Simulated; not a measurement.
B20 (FeSi-type) RuSi, treated with PBE-D3(BJ) (PAW).

Run with plane-wave cutoff 500 eV, 8×8×8 k mesh, Fermi–Dirac smearing 0.05 eV, no spin polarisation, scalar-relativistic PAW data made under PBE.

Cell (relaxed at this level):

RuSi is modelled in the cubic space group P2₁3 (No. 198), Pearson symbol cP8. Cell: a = 4.6854 Å, b = 4.6854 Å, c = 4.6854 Å, α = 90.00°, β = 90.00°, γ = 90.00°. Si on 4a has 4 Ru at 2.379–2.412 Å and 3 Ru at 2.667 Å. Ru on 4a is surrounded by 4 Si at 2.379–2.412 Å and 3 Si at 2.667 Å and 6 Ru at 2.871 Å. (Neighbours: up to the widest gap in distance over summed covalent radii, below 1.35, at either atom; cation-cation and far metal-metal contacts left out.)

**Question.** Give the computed band gap.

**Answer.** 
- band gap = 0.25 eV (on the SCF k mesh)

Measured, for comparison: band gap 0.28 ± 0.03 eV (temperature not stated, no zero-point or thermal correction, resistivity; middle of the range; as tabulated in Tomczak (2018), arXiv:1802.07220).

Spin–orbit coupling is not included.

The computed numbers hold no vibrational or temperature effects.
